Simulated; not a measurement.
With LDA in a plane-wave PAW code, Ta in the bcc (W type) structure (Im-3m) relaxes to a = 3.253 Å.

Electronic character: metallic (no gap).

The bulk modulus is 219 GPa. The relaxed-ion elastic constants in GPa are C11 = 303, C12 = 176, C44 = 70.5. The elastic constants imply a Debye temperature near 255 K.

Measured, for comparison: a (Å) 3.299 [static lattice; 0 K; as given in Daniel Mejia-Rodriguez, S. B. Trickey, Physical review. B. (2018), arXiv:1807.09216] against 3.253; B₀ (GPa) 198 [static lattice; 0 K; as given in H. Levämäki, M. P. J. Punkkinen, K. Kokko et al., Physical Review B (2014), arXiv:1402.3671] against 219; C11 (GPa) 266 [0 K or low temperature; 0 K; as given in Rui Wang, Xiaoxiao Ma, Linfeng Zhang et al., Physical Review Materials (2022), arXiv:2209.12322] against 303. The calculation is for a static lattice.

Symmetry was held in the LDA relaxation. No spin polarisation was allowed. As this level gives no gap, shear constants depend on the k-mesh and smearing (Fermi–Dirac, 0.1 eV here). Scalar-relativistic: spin–orbit coupling is off unless named, which matters more the heavier the elements.

Potentials: the earlier of the program's two PAW sets. The files were generated under PBE; for other functionals the program regenerates the frozen cores, and for LDA and PBEsol the local potential too.
